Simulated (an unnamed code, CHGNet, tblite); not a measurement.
## How well does each level of theory give the lattice constant a of zinc-blende InSb?

Reference value: 6.468 Å (measured, static lattice: zero-point anharmonic expansion removed; as tabulated in Mejia-Rodriguez and Trickey (2018), arXiv:1807.09216).

```json
[
 {"level (code)": "GFN2-xTB (tblite)", "value (Å)": "6.787", "error (%)": "+4.93"},
 {"level (code)": "CHGNet-r²SCAN (CHGNet)", "value (Å)": "6.561", "error (%)": "+1.44"},
 {"level (code)": "LDA (unnamed code)", "value (Å)": "6.450", "error (%)": "-0.28"},
 {"level (code)": "PBE (unnamed code)", "value (Å)": "6.635", "error (%)": "+2.58"},
 {"level (code)": "PBE-D3(BJ) (unnamed code)", "value (Å)": "6.545", "error (%)": "+1.19"},
 {"level (code)": "r²SCAN (unnamed code)", "value (Å)": "6.556", "error (%)": "+1.36"},
 {"level (code)": "PBE0 (unnamed code)", "value (Å)": "6.538", "error (%)": "+1.08"}
]
```

Of these levels LDA (-0.28 %) comes nearest. GFN2-xTB (+4.93 %) misses by most. Of these only LDA lands within 0.3 %.

Published values of wave-function and many-body methods: 6.463 Å (published RPA@PBE value, static lattice, standard PAW; Klimeš et al. (2015), arXiv:1508.02562).

GFN2-xTB: the method was fitted mainly to molecules. GFN2-xTB, LDA, PBE and PBE-D3(BJ) all close the gap of the solid. GFN2-xTB: the run uses a supercell at the zone centre in place of a k mesh. Cutoffs and k meshes differ between the levels. The unnamed code's density-functional and Hartree–Fock values are scalar-relativistic unless marked +SOC, with PAW data made under PBE.

Machine-learned potentials (CHGNet-r²SCAN) are trained on DFT data, which may include these solids.

Differences are worked out from the printed values.

The unnamed code is an electronic-structure program.
